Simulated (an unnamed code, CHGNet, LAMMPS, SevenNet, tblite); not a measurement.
## Ladder of methods for the elastic constant C13 of wurtzite GaN

Reference value: 106 GPa (measured, temperature not stated, not corrected to a static lattice, our sources range from 92.0 to 106; as tabulated in Oses et al. (2018), arXiv:1811.08464).

```tsv
level (code)	value (GPa)	cell (Å³/atom)
ionic model zapol1997 (shell model, LAMMPS)	142	11.63
Stillinger–Weber GaN.sw (LAMMPS)	124	11.48
GFN1-xTB (tblite)	42.5	12.90
CHGNet-r²SCAN	140	11.42
SevenNet-l3i5	86.8	11.73
LDA (unnamed code)	101	11.05
PBE (unnamed code)	[?]	11.76
PBEsol (unnamed code)	[?]	11.37
r²SCAN (unnamed code)	[?]	11.37
```

Task: Complete the blanks.

Result: 
- PBE (unnamed code), value (GPa): 80.2
- PBEsol (unnamed code), value (GPa): 92.9
- r²SCAN (unnamed code), value (GPa): 94.9

Differences against the reference: ionic model zapol1997 +34 %, Stillinger–Weber GaN.sw +17.0 %, GFN1-xTB -60 %, CHGNet-r²SCAN +32 %, SevenNet-l3i5 -18.1 %, LDA -4.7 %, PBE -24 %, PBEsol -12.4 %, r²SCAN -10.5 %.

The levels aren't ranked against this reference (sources at odds).

The measured value isn't corrected to a static lattice, so vibrations enter the comparison.  GFN1-xTB: the method was fitted mainly to molecules. GFN1-xTB: the run uses a supercell at the zone centre in place of a k mesh. Each level is taken at its own relaxed cell. Cutoffs differ between the levels. The unnamed code's density-functional and Hartree–Fock values are scalar-relativistic unless marked +SOC, with PAW data made under PBE.

Empirical potentials (Stillinger–Weber GaN.sw, ionic model zapol1997) are fitted to chosen data: where that held the value shown, agreement is built in, and what lay outside the fit can be far off. Machine-learned potentials (CHGNet-r²SCAN, SevenNet-l3i5) are trained on DFT data: a solid inside that data is no test of them.

Differences are worked out from the printed values.
